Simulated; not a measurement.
# Litharge SnO

The numbers are results of PBE0 (plane waves, PAW), not measurements.

Settings: plane-wave cutoff 500 eV, 8×8×6 k mesh (along the axes of the cell as run), Fermi–Dirac smearing 0.05 eV, scalar-relativistic PAW data made under PBE.

Cell (relaxed with r²SCAN):

```
SnO
1.0
    3.80774     0.00000     0.00000
    0.00000     3.80774     0.00000
    0.00000     0.00000     4.93733
Sn O
2 2
Direct
  0.00000   0.50000   0.23236
  0.50000   0.00000   0.76764
  0.00000   0.00000   0.00000
  0.50000   0.50000   0.00000
```

```yaml
band_gap: 1.24 eV (on the SCF k mesh)
```

Measured, for comparison: band gap 0.7 eV (temperature not stated, not corrected to a static lattice; as tabulated in Waroquiers et al. (2013), arXiv:1302.6756).

Note: the cell comes from a level without a dispersion term, which matters for the spacing of layers, chains or molecules; cell and atoms aren't relaxed at this level (largest force 0.14 eV/Å, pressure -0.5 GPa).

Spin–orbit coupling is not included.

Static lattice: no zero-point or thermal effects.

The program is a first-principles code.
